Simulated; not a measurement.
According to HSE06 (plane waves, PAW), CsBr in the CsCl type structure (Pm-3m) relaxes to a = 4.358 Å. Cs has 8 nearest neighbours from 3.77 Å (cubic); Br has 8 nearest neighbours from 3.77 Å (cubic).

The Kohn–Sham gap is 5.50 eV (smallest direct gap 5.51 eV). The valence maximum lies at M and the conduction minimum at Γ.

The bulk modulus is 13.1 GPa. Bader charges are Cs +0.84, Br -0.84 e.

Measured, for comparison: gap (eV) 7.30 [temperature not stated; as given in arXiv:cond-mat/9809176] against 5.50 (no spin–orbit coupling). The calculation is for a static lattice.

The cell was relaxed with HSE06 under the symmetry of its start. The hybrid was solved on a coarse mesh, the path and, where they were found, the r²SCAN edge points; its band edges are the extreme levels among these. Scalar-relativistic: spin–orbit coupling is off unless named, which matters more the heavier the elements.

Potentials: the later of the program's two PAW sets.
